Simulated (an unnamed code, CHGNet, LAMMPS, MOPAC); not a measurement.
## Rutile SnO₂, elastic constant C12

Reference value: 177 GPa (measured, temperature not stated, not corrected to a static lattice; as tabulated in Oses et al. (2018), arXiv:1811.08464).

Problem. What do ionic model grimes2000, PM7 semi-empirical Hartree-Fock (MOPAC), CHGNet 0.3.0, LDA, PBE, PBEsol, r²SCAN give, and how far is each from the reference?

Solution. 
```csv
level (code),value (GPa),cell (Å³/atom),difference (%)
"ionic model grimes2000 (shell model, LAMMPS)",270,11.63,+53
PM7 semi-empirical Hartree-Fock (MOPAC),188,11.47,+6.2
CHGNet 0.3.0,132,12.59,-25
LDA (unnamed code),179,11.86,+1.1
PBE (unnamed code),140,12.58,-21
PBEsol (unnamed code),161,12.18,-9.0
r²SCAN (unnamed code),174,12.09,-1.7
```

Leaving aside ionic model grimes2000 (such potentials are often fitted to it): The reference's temperature isn't stated, so close values are not ranked against it. Off by more than 25 %, or 35 % on the side where a correction would as a rule narrow the miss (bounds picked here): CHGNet 0.3.0 (-25 %).

The measured value isn't corrected to a static lattice, so vibrations enter the comparison.  PM7 semi-empirical Hartree-Fock (MOPAC): the method was fitted mainly to molecules. PM7 semi-empirical Hartree-Fock (MOPAC): the run uses a supercell at the zone centre in place of a k mesh. Each level is taken at its own relaxed cell. Cutoffs differ between the levels. The unnamed code's density-functional and Hartree–Fock values are scalar-relativistic unless marked +SOC, with PAW data made under PBE.

Empirical potentials (ionic model grimes2000) are fitted to chosen data: where that held the value shown, agreement is built in, and what lay outside the fit can be far off. Machine-learned potentials (CHGNet 0.3.0) are trained on DFT data: a solid inside that data is no test of them.

Differences are worked out from the printed values.

The unnamed code is a first-principles code.
